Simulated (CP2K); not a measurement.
# CH4S (methanethiol): PBE/TZV2P-MOLOPT-PBE-GTH (core potential), part 2 of 2

CP2K 2026.2. The steps go on from the part before.

### 3 The triplet at the same level

File qs.inp:

```
&GLOBAL
    PROJECT_NAME qs
    RUN_TYPE ENERGY
    PRINT_LEVEL MEDIUM
&END GLOBAL

&FORCE_EVAL
    METHOD Quickstep
    &DFT
        BASIS_SET_FILE_NAME BASIS_MOLOPT_UZH
        POTENTIAL_FILE_NAME POTENTIAL_UZH
        CHARGE 0
        MULTIPLICITY 3
        UKS T
        &QS
            METHOD GPW
            EPS_DEFAULT 1.0E-10
        &END QS
        &MGRID
            CUTOFF 400
            REL_CUTOFF 50
            NGRIDS 4
        &END MGRID
        &POISSON
            PERIODIC NONE
            POISSON_SOLVER MULTIPOLE
        &END POISSON
        &SCF
            SCF_GUESS ATOMIC
            EPS_SCF 1.0E-06
            MAX_SCF 50
            &OT ON
                MINIMIZER DIIS
                PRECONDITIONER FULL_SINGLE_INVERSE
            &END OT
            &OUTER_SCF
                EPS_SCF 1.0E-06
                MAX_SCF 10
            &END OUTER_SCF
        &END SCF
        &XC
            &XC_FUNCTIONAL PBE
            &END XC_FUNCTIONAL
        &END XC
        ! extra output
        &PRINT
            &MOMENTS
                PERIODIC F
                REFERENCE COM
                MAX_MOMENT 1
            &END MOMENTS
            &MO_CUBES
                NLUMO 3
                NHOMO -1
                WRITE_CUBE F
            &END MO_CUBES
            &HIRSHFELD OFF
            &END HIRSHFELD
        &END PRINT
    &END DFT
    &SUBSYS
        &CELL
            ABC [angstrom] 8.7 9.7 9.4
            PERIODIC NONE
        &END CELL
        &COORD
            C     -0.144730    -0.282510    -0.375110
            S      0.565000     0.041950     1.253720
            H     -1.183620     0.040360    -0.430010
            H     -0.109440    -1.363350    -0.511920
            H      0.439040     0.186520    -1.166170
            H      0.433740     1.377050     1.229490
        &END COORD
        &TOPOLOGY
            &CENTER_COORDINATES
            &END CENTER_COORDINATES
        &END TOPOLOGY
        &KIND C
            BASIS_SET TZV2P-MOLOPT-PBE-GTH-q4
            POTENTIAL GTH-PBE-q4
        &END KIND
        &KIND S
            BASIS_SET TZV2P-MOLOPT-PBE-GTH-q6
            POTENTIAL GTH-PBE-q6
        &END KIND
        &KIND H
            BASIS_SET TZV2P-MOLOPT-PBE-GTH-q1
            POTENTIAL GTH-PBE-q1
        &END KIND
    &END SUBSYS
&END FORCE_EVAL
```

On the command line:

```console
$ OMP_NUM_THREADS=1 cp2k.psmp -i qs.inp -o qs.out
```

The log of the run:

```text
CP2K| version string:                                       CP2K version 2026.2
 CP2K| Input file name                                                    qs.inp

 GLOBAL| Basis set file name                                    BASIS_MOLOPT_UZH
 GLOBAL| Potential file name                                       POTENTIAL_UZH
 GLOBAL| Coordinate file name                                      __STD_INPUT__
 GLOBAL| Method name                                                        CP2K
 GLOBAL| Project name                                                         qs
 GLOBAL| Run type                                                         ENERGY
 GLOBAL| FFT library                                                       FFTW3
 GLOBAL| Diagonalization library                                       ScaLAPACK
 GLOBAL| Global print level                                               MEDIUM
 GLOBAL| Total number of message passing processes                             1
 GLOBAL| Number of threads for this process                                    1
 GLOBAL| CPU model name                                                  UNKNOWN

 CELL| Volume [angstrom^3]:                                           793.266000
 CELL| Vector a [angstrom]:       8.700     0.000     0.000   |a| =     8.700000
 CELL| Vector b [angstrom]:       0.000     9.700     0.000   |b| =     9.700000
 CELL| Vector c [angstrom]:       0.000     0.000     9.400   |c| =     9.400000
 CELL| Angle (b,c), alpha [degree]:                                    90.000000
 CELL| Angle (a,c), beta  [degree]:                                    90.000000
 CELL| Angle (a,b), gamma [degree]:                                    90.000000
 CELL| Numerically orthorhombic:                                             YES
 CELL| Periodicity                                                          NONE

 GENERATE|  Preliminary Number of Bonds generated:                             0
 GENERATE|  Achieved consistency in connectivity generation.

 PW_GRID| Information for grid number                                          1
 PW_GRID| Cutoff [a.u.]                                                     33.8
 PW_GRID| spherical cutoff:                                                   NO
 PW_GRID|   Bounds   1              0      49                Points:          50
 PW_GRID|   Bounds   2              0      49                Points:          50
 PW_GRID|   Bounds   3              0      49                Points:          50
 PW_GRID| Volume element (a.u.^3)  0.4283E-01     Volume (a.u.^3)      5353.2244
 PW_GRID| Grid span                                                    HALFSPACE

 DFT| Spin unrestricted (spin-polarized) Kohn-Sham calculation               UKS
 DFT| Multiplicity                                                             3
 DFT| Number of spin states                                                    2
 DFT| Charge                                                                   0
 DFT| Self-interaction correction (SIC)                                       NO
 DFT| Cutoffs: density                                              1.000000E-10
 DFT|          gradient                                             1.000000E-10
 DFT|          tau                                                  1.000000E-10
 DFT|          cutoff_smoothing_range                               0.000000E+00
 DFT| XC density smoothing                                                  NONE
 DFT| XC derivatives                                                          PW

 FUNCTIONAL| PBE:

 QS| Method:                                                                 GPW
 QS| Density plane wave grid type                        NON-SPHERICAL FULLSPACE
 QS| Number of grid levels:                                                    4
 QS| Density cutoff [a.u.]:                                                200.0
 QS| Multi grid cutoff [a.u.]: 1) grid level                               200.0
 QS|                           2) grid level                                66.7
 QS|                           3) grid level                                22.2
 QS|                           4) grid level                                 7.4
 QS| Grid level progression factor:                                          3.0
 QS| Relative density cutoff [a.u.]:                                        25.0
 QS| Interaction thresholds: eps_pgf_orb:                                1.0E-05
 QS|                         eps_filter_matrix:                          0.0E+00
 QS|                         eps_core_charge:                            1.0E-12
 QS|                         eps_rho_gspace:                             1.0E-10
 QS|                         eps_rho_rspace:                             1.0E-10
 QS|                         eps_gvg_rspace:                             1.0E-05
 QS|                         eps_ppl:                                    1.0E-02
 QS|                         eps_ppnl:                                   1.0E-07

 ATOMIC KIND INFORMATION

  1. Atomic kind: C                                     Number of atoms:       1

     Orbital Basis Set                                   TZV2P-MOLOPT-PBE-GTH-q4

       Number of orbital shell sets:                                           1
       Number of orbital shells:                                               9
       Number of primitive Cartesian functions:                                5
[... 159 lines left out ...]
  Decoupling Energy:                                               0.0008516715
[... 3 lines left out ...]
  Decoupling Energy:                                               0.0001442169
[... 3 lines left out ...]
  Decoupling Energy:                                               0.0000208183
[... 3 lines left out ...]
  Decoupling Energy:                                               0.0000309535
[... 3 lines left out ...]
  Decoupling Energy:                                               0.0000750812
[... 3 lines left out ...]
  Decoupling Energy:                                               0.0000612455
[... 3 lines left out ...]
  Decoupling Energy:                                               0.0000531513
[... 3 lines left out ...]
  Decoupling Energy:                                               0.0000499461
[... 3 lines left out ...]
  Decoupling Energy:                                               0.0000411634
[... 3 lines left out ...]
  Decoupling Energy:                                               0.0000202966
[... 3 lines left out ...]
  Decoupling Energy:                                               0.0000147233
[... 3 lines left out ...]
  Decoupling Energy:                                               0.0000069630
[... 3 lines left out ...]
  Decoupling Energy:                                               0.0000047628
[... 3 lines left out ...]
  Decoupling Energy:                                               0.0000044451
[... 3 lines left out ...]
  Decoupling Energy:                                               0.0000037721
[... 3 lines left out ...]
  Decoupling Energy:                                               0.0000035340
[... 3 lines left out ...]
  Decoupling Energy:                                               0.0000033967
[... 3 lines left out ...]
  Decoupling Energy:                                               0.0000033760
[... 3 lines left out ...]
  Decoupling Energy:                                               0.0000033469
[... 3 lines left out ...]
  Decoupling Energy:                                               0.0000033422
[... 3 lines left out ...]
  Decoupling Energy:                                               0.0000033965
[... 3 lines left out ...]
  Decoupling Energy:                                               0.0000034187
[... 3 lines left out ...]
  Decoupling Energy:                                               0.0000034232
[... 3 lines left out ...]
  Decoupling Energy:                                               0.0000034255
[... 3 lines left out ...]
  Decoupling Energy:                                               0.0000034232
[... 13 lines left out ...]
  Core Hamiltonian energy:                                     11.71217939091030
[... 1 line left out ...]
  Exchange-correlation energy:                                 -5.41267555975422
[... 3 lines left out ...]
  outer SCF iter =    1 RMS gradient =   0.20E-05 energy =        -18.0853473501
[... 13 lines left out ...]
  Step     Update method      Time    Convergence         Total energy    Change
  ------------------------------------------------------------------------------
  Decoupling Energy:                                               0.0000034220
     1 OT DIIS     0.80E-01    3.2     0.00000373       -18.0853473529 -2.74E-09
  Decoupling Energy:                                               0.0000034241
     2 OT DIIS     0.80E-01    1.6     0.00000315       -18.0853473545 -1.62E-09
  Decoupling Energy:                                               0.0000034275
     3 OT DIIS     0.80E-01    1.6     0.00000198       -18.0853473578 -3.28E-09
  Decoupling Energy:                                               0.0000034291
     4 OT DIIS     0.80E-01    1.6     0.00000124       -18.0853473594 -1.64E-09
  Decoupling Energy:                                               0.0000034294
     5 OT DIIS     0.80E-01    1.6     0.00000092       -18.0853473598 -4.17E-10

  *** SCF run converged in     5 steps ***

  Electronic density on regular grids:        -14.0000000000        0.0000000000
  Core density on regular grids:               13.9999999988       -0.0000000012
  Total charge density on r-space grids:       -0.0000000012
  Total charge density g-space grids:          -0.0000000012

  Overlap energy of the core charge distribution:               0.00000110024452
  Self energy of the core charge distribution:                -43.12986422466781
  Core Hamiltonian energy:                                     11.71217097179575
  Hartree energy:                                              18.74501776793819
  Exchange-correlation energy:                                 -5.41267297515365

  Total energy:                                               -18.08534735984301

  outer SCF iter =    2 RMS gradient =   0.92E-06 energy =        -18.0853473598
  outer SCF loop converged in   2 iterations or   55 steps

  Integrated spin density:                                          2.0000000000
  Integrated absolute spin density:                                 2.0347201019
  Ideal and single determinant S**2 :                    2.000000       2.004579

 !-----------------------------------------------------------------------------!
                     Mulliken Population Analysis

 #  Atom  Element  Kind  Atomic population (alpha,beta) Net charge  Spin moment
       1     C        1         2.004584     1.870614     0.124801     0.133970
       2     S        2         3.827086     2.301872    -0.128959     1.525214
       3     H        3         0.495883     0.460712     0.043406     0.035171
       4     H        3         0.475773     0.494519     0.029708    -0.018747
       5     H        3         0.495988     0.460599     0.043413     0.035388
       6     H        3         0.700686     0.411683    -0.112369     0.289003
 # Total charge and spin        8.000000     6.000000     0.000000     2.000000

 !-----------------------------------------------------------------------------!

 ELECTRIC/MAGNETIC MOMENTS
  Reference Point [Bohr]              9.43154598      9.08130362     10.16635873
  Charges
    Electronic=    -14.00000000    Core=    14.00000000    Total=     0.00000000
  Dipoles are based on the traditional operator.
  Dipole moment [Debye]
    X= -0.4542351E+00 Y= -0.2545817E+00 Z= -0.1046329E+01  Total=      1.1687367

  Eigenvalues of the occupied subspace spin            1
 ---------------------------------------------
      -0.74760432     -0.60738823     -0.41985260     -0.40418288
      -0.36451183     -0.32116887     -0.27909668     -0.03374928
 Fermi Energy [eV] :   -0.918365

  Eigenvalues of the occupied subspace spin            2
 ---------------------------------------------
      -0.71710442     -0.58466240     -0.40105118     -0.38759946
      -0.34855895     -0.29425090
 Fermi Energy [eV] :   -8.006974

  Using OT eigensolver for additional unoccupied orbitals spin            1
  Lowest Eigenvalues of the unoccupied subspace spin            1
 -----------------------------------------------------
 OT| Eigensolver reached convergence in 65 iterations
      -0.00091753      0.07149537      0.07842477

  Using OT eigensolver for additional unoccupied orbitals spin            2
  Lowest Eigenvalues of the unoccupied subspace spin            2
 -----------------------------------------------------
 OT| Eigensolver reached convergence in 95 iterations
      -0.20264881      0.01394690      0.03487145

 HOMO - LUMO gap [eV] :    0.893397
 HOMO - LUMO gap [eV] :    2.492619

 ENERGY| Total FORCE_EVAL ( QS ) energy [hartree]            -18.085347359843009

 MEMORY| Estimated peak process memory [MiB]                                 865

 -------------------------------------------------------------------------------
 ----                             MULTIGRID INFO                            ----
 -------------------------------------------------------------------------------
 count for grid        1:          18066          cutoff [a.u.]          200.00
 count for grid        2:          19791          cutoff [a.u.]           66.67
 count for grid        3:           8524          cutoff [a.u.]           22.22
 count for grid        4:           3815          cutoff [a.u.]            7.41
 total gridlevel count  :          50196

 -------------------------------------------------------------------------------
 -                                                                             -
 -                                T I M I N G                                  -
 -                                                                             -
 -------------------------------------------------------------------------------
 SUBROUTINE                       CALLS  ASD         SELF TIME        TOTAL TIME
                                MAXIMUM       AVERAGE  MAXIMUM  AVERAGE  MAXIMUM
 CP2K                                 1  1.0    0.080    0.080   89.650   89.650
 qs_energies                          1  2.0    0.000    0.000   89.237   89.237
 scf_env_do_scf                       1  3.0    0.000    0.000   88.023   88.023
 scf_env_do_scf_inner_loop           55  4.0    0.005    0.005   85.209   85.209
 qs_ks_update_qs_env                 57  5.0    0.000    0.000   73.030   73.030
 rebuild_ks_matrix                   55  6.0    0.000    0.000   73.025   73.025
 qs_ks_build_kohn_sham_matrix        55  7.0    0.007    0.007   73.025   73.025
 qs_vxc_create                       55  8.0    0.001    0.001   58.016   58.016
 xc_vxc_pw_create                    55  9.0    0.835    0.835   58.015   58.015
 fft_wrap_pw1pw2                   1826 10.4    0.031    0.031   50.679   50.679
 fft_wrap_pw1pw2_200               1160 11.9    0.295    0.295   48.538   48.538
 xc_rho_set_and_dset_create          55 10.0    0.829    0.829   34.013   34.013
 xc_pw_derive                       660 11.0    0.006    0.006   30.673   30.673
 fft3d_s                           1827 12.4   30.072   30.072   30.086   30.086
 xc_pw_divergence                   110 10.0    0.003    0.003   22.615   22.615
 -------------------------------------------------------------------------------

 -------------------------------------------------------------------------------
```

It took 90 s on 1 thread of Arm Neoverse V1, shared host; peak memory 0.84 GiB.

### 4 Summary of results

What follows sums up all 2 parts.

Level: PBE/TZV2P-MOLOPT-PBE-GTH (core potential).

```
                                        quantity         value
                           singlet: total energy  -18.26945 Eh
                          singlet: dipole moment        1.51 D
                            singlet: HOMO energy      -5.47 eV
                            singlet: LUMO energy      -0.16 eV
                          singlet: HOMO–LUMO gap       5.30 eV
                           triplet: total energy  -18.08535 Eh
                          triplet: dipole moment        1.17 D
     triplet: HOMO energy (highest over α and β)      -0.92 eV
                                   triplet: ⟨S²⟩         2.005
vertical energy of the triplet above the singlet      5.010 eV
```

At this shape the triplet lies 5.01 eV (116 kcal/mol) above the singlet. At PBE/TZV2P-MOLOPT-PBE-GTH: The measured dipole moment is 1.52 D (NIST CCCBDB); the computed value is within 0.01 D.
